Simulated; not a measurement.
**AlN: computed property card**

AlN:
```
CELL_PARAMETERS angstrom
      0.00000     2.17110     2.17110
      2.17110     0.00000     2.17110
      2.17110     2.17110     0.00000
ATOMIC_POSITIONS crystal
  Al 0.00000 0.00000 0.00000
  N  0.25000 0.25000 0.25000
```

Space group F-43m (No. 216), zinc blende; conventional cell a = 4.342 Å, b = 4.342 Å, c = 4.342 Å, α = 90.00°, β = 90.00°, γ = 90.00°.

Method: plane-wave PAW LDA. The cell and atoms are relaxed at this level. Other levels are named where they apply.

### Cell and energy

```yaml
volume_per_atom: 10.23 Å³
density: 3.33 g/cm³
Formation energy from the elements (no fitted shifts): -1644 meV/atom
```

### Electronic structure

```yaml
band_gap: 3.25 eV (indirect)
valence_band_maximum: at Γ
conduction_band_minimum: at X (3 equivalent valleys)
smallest_direct_gap_on_the_standard_path: 4.39 eV
electron_effective_mass: 0.32, 0.32, 0.52 mₑ (principal values)
Hole effective mass, band 1 of 3 at the edge: 1.4 along [100], 4.4 along [111] (mₑ)
Hole effective mass, band 2 of 3 at the edge: 1.4 along [100], 1.4 along [110], 4.4 along [111] (mₑ)
Hole effective mass, band 3 of 3 at the edge: 0.33 along [100], 0.27 along [110], 0.25 along [111] (mₑ)
```

### Mechanics

```yaml
Bulk modulus (Birch–Murnaghan fit): 210 GPa
Pressure derivative B′: 3.9
Elastic constants (relaxed ions, GPa): C11 = 300, C12 = 165, C44 = 187
mechanical_stability: stable (all eigenvalues of C positive)
hill_bulk_and_shear_moduli: 210 and 124 GPa
Young's modulus: 311 GPa
Poisson's ratio: 0.25
debye_temperature_from_the_elastic_constants: 931 K
Piezoelectric stress constants (proper, relaxed ions, C/m²): e14 = e25 = e36 = 0.62
```

### Dielectric response

```yaml
Electronic dielectric constant ε∞ (DFPT): 4.54
Static dielectric constant ε0 (ions relaxed, cell fixed): 8.36
Born charges (a third of the trace): Al +2.54, N -2.54 e
```

### Phonons

```yaml
Highest zone-centre frequency (without LO–TO term): 665 cm⁻¹
zone_centre_stability: no imaginary mode at Γ
dynamical_stability_on_the_path: stable (no imaginary branch)
zero_point_energy: 98.1 meV/atom
Vibrational entropy at 300 K: 10.2 J/(K·mol of atoms)
```

Measured values beside these (the calculation is for a static lattice, so differences also hold thermal and zero-point effects unless the basis says static lattice):

| quantity | measured | LDA | basis and source |
|---|---|---|---|
| gap (eV) | 5.34 | 3.25 | temperature not stated; as given in Daiki Deguchi, Kazunori Sato, Hiori Kino et al., Japanese Journal of Applied Physics (2016), arXiv:1512.06930 |

The LDA relaxation kept the symmetry of its start. Signs of piezoelectric constants follow the polarity of the cell as given. The references are the lowest solids computed at this level, not always the standard phases (solids in place of the gases).

Potentials: the earlier of the program's two PAW sets. The files were generated under PBE; for other functionals the program regenerates the frozen cores, and for LDA and PBEsol the local potential too.
